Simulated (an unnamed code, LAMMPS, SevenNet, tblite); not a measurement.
# Ladder of methods for the equilibrium lattice constant a of zinc-blende ZnS

Reference value: 5.41 Å (measured, room temperature, no zero-point or thermal correction; as tabulated in Albrecht et al. (1997), arXiv:cond-mat/9706128).

Q: What do ionic model hamad2002, IPEA1-xTB, SevenNet-0, LDA, PBE, PBEsol, PBE-D4, r²SCAN, r²SCAN-D4, HSE06, PBE0, Hartree–Fock give, and how far is each from the reference?

A: 
```csv
level (code),value (Å),difference (%)
"ionic model hamad2002 (shell model, LAMMPS)",5.414,+0.07
IPEA1-xTB (tblite),5.381,-0.54
SevenNet-0,5.451,+0.76
LDA (unnamed code),5.296,-2.11
PBE (unnamed code),5.443,+0.61
PBEsol (unnamed code),5.356,-1.00
PBE-D4 (unnamed code),5.377,-0.61
r²SCAN (unnamed code),5.389,-0.39
r²SCAN-D4 (unnamed code),5.368,-0.78
HSE06 (unnamed code),5.425,+0.28
PBE0 (unnamed code),5.420,+0.18
Hartree–Fock (unnamed code),5.588,+3.29
```

Leaving aside IPEA1-xTB (doubt noted below): The reference is not for a static lattice or low temperature, so close values are not ranked against it. Off by more than 1.25 %, or 1.75 % on the side where a correction would as a rule narrow the miss (bounds picked here): Hartree–Fock (+3.29 %), LDA (-2.11 %).

The reference isn't brought to a static lattice, while the calculations are for one, so the differences are not the levels' errors alone. A static lattice is as a rule a little smaller than the measured one.  IPEA1-xTB: this parameter set was refitted to ionisation energies, not structures. IPEA1-xTB: the run uses a supercell at the zone centre in place of a k mesh. Hartree–Fock: the cell's volume is over a tenth larger than the measured one, in the same zinc-blende phase; the method leaves out electron correlation, which as a rule draws such lattices together. Cutoffs and k meshes differ between the levels. The unnamed code's density-functional and Hartree–Fock values are scalar-relativistic unless marked +SOC, with PAW data made under PBE.

Empirical potentials (ionic model hamad2002) are fitted to chosen data: where that held the value shown, agreement is built in, and what lay outside the fit can be far off. Machine-learned potentials (SevenNet-0) are trained on DFT data: a solid inside that data is no test of them.

Differences are worked out from the printed values.

The unnamed code is an electronic-structure program.
